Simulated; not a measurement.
**H2S (singlet): inputs that go wrong at distance S1–H3 = 1.460 Å**

2 inputs are run for H2S (singlet) as typed; the log has to tell whether the result can be used and what must change.

Method: the settings change from run to run; program: unnamed code, Gaussian basis.

14 further runs of the same task are left out: 9 that didn't finish, 5 set aside as unsound or not needed. Runs told in other sessions of the task aren't counted.

### Step 1. The geometry

The geometry derives from a PBE0/def2-TZVP stationary point (not a proven minimum). One bond is set to the value named and the two fragments are kept rigid.

3 atoms, charge 0, spin multiplicity 1.

Atoms are counted from 1 here; the program's logs count them from 0.

Bond lengths: S1–H2 1.341 Å, S1–H3 1.460 Å. Angles: H2–S1–H3 92.3°.

### Step 2. Input 1

File in.yaml:

```yaml
crystal:
  periodic: [false, false, false]
  atoms:
    - {symbol: S, position_ang: [0.000000, -0.057393, -0.002534]}
    - {symbol: H, position_ang: [0.000000, 0.871758, -0.969736]}
    - {symbol: H, position_ang: [0.000000, 0.954060, 1.050349]}
basis:
  gaussian: {orbitals: 6-31G}
correlation: {method: fic_mrcisd_q, electrons: all, active_space: {window: {electrons: 2, orbitals: 2}, states: [{multiplicity: 1, irrep: Sigma, weights: [1]}]}}
```

The run is started by

```sh
$ dft run in.yaml --threads 1 --pin off --events-out ev --progress --plain --max-ram 2393MiB
```

The log of the run:

```text
Functional definition: HF
  name "HF"
  cite "Fock, Z. Phys. 61, 126 (1930) doi:10.1007/BF01340294"
  parent pbe
  exchange = exact_x
  correlation = 0
the irreps are read with x along [0.000, 1.000, 0.000], y along [0.000, 0.000, 1.000] and z along [1.000, 0.000, 0.000] of the geometry given
333 factors; integrals over basis functions are off by at most 6.4e-8 eV
mean field evaluation 1: about -10846.4805 eV, gradient 1.1e1 eV
mean field evaluation 2: about -10846.4802 eV, gradient 1.1e1 eV
mean field evaluation 4: about -10847.0712 eV, gradient 6.3e-1 eV
mean field evaluation 8: about -10847.0730 eV, gradient 2.4e-6 eV
mean field -10847.07300967 eV, -398.6225806953 hartree, gradient 1.0e-6 eV, S^2 0.000000; 0 other end points of the search recorded, 0 dependent functions left out
reference -10847.07300967 eV, -398.6225806953 hartree; 9, 9 occupied and 8, 8 virtual orbitals, 333 factors
Error: the irrep Sigma is not accepted for these orbitals, which take A', A'', or 1 to 2
```

Wall time 0.21 s (1 thread of Arm Neoverse V1, shared host).

**Diagnosis.** The run stopped with an error. The symmetry label isn't among those of the (sub)group in which the program labels its orbitals. To mend it, name an irrep that the log lists.

### Step 3. Input 2

File in.yaml:

```yaml
crystal:
  periodic: [false, false, false]
  atoms:
    - {symbol: S, position_ang: [0.000000, -0.057393, -0.002534]}
    - {symbol: H, position_ang: [0.000000, 0.871758, -0.969736]}
    - {symbol: H, position_ang: [0.000000, 0.954060, 1.050349]}
basis:
  gaussian: {orbitals: pcseg-2}
correlation: {method: sc_nevpt2, electrons: outside_noble_gas, active_space: {window: {electrons: 2, orbitals: 2}, states: [{multiplicity: 1, irrep: T2g, weights: [1]}]}}
```

The command is unchanged.

The log of the run:

```text
Functional definition: HF
  name "HF"
  cite "Fock, Z. Phys. 61, 126 (1930) doi:10.1007/BF01340294"
  parent pbe
  exchange = exact_x
  correlation = 0
the irreps are read with x along [0.000, 1.000, 0.000], y along [0.000, 0.000, 1.000] and z along [1.000, 0.000, 0.000] of the geometry given
764 factors; integrals over basis functions are off by at most 2.0e-7 eV
mean field evaluation 1: about -10848.5810 eV, gradient 1.1e1 eV
mean field evaluation 2: about -10848.5782 eV, gradient 1.1e1 eV
mean field evaluation 4: about -10849.1707 eV, gradient 1.4e0 eV
mean field evaluation 8: about -10849.1837 eV, gradient 1.0e-3 eV
mean field -10849.18372002 eV, -398.7001478697 hartree, gradient 7.3e-6 eV, S^2 0.000000; 0 other end points of the search recorded, 0 dependent functions left out
reference -10849.18372002 eV, -398.7001478697 hartree; 9, 9 occupied and 53, 53 virtual orbitals, 764 factors
Error: the irrep T2g is not accepted for these orbitals, which take A', A'', or 1 to 2
```

Run time: 0.45 s. Hardware: 1 thread of Arm Neoverse V1, shared host.

Diagnosis: The run stopped with an error. The symmetry label isn't among those of the (sub)group in which the program labels its orbitals. To mend it, name an irrep that the log lists.

### Step 4. Summary

| input | level | ended | cause | time |
| --- | --- | --- | --- | --- |
| 1 | MRCISD+Q(2,2)/6-31G | stopped by an error | the symmetry label isn't among those of the (sub)group in which the program labels its orbitals | 0.21 s |
| 2 | NEVPT2(2,2)/pcseg-2 | stopped by an error | the symmetry label isn't among those of the (sub)group in which the program labels its orbitals | 0.45 s |

2 stopped by an error.
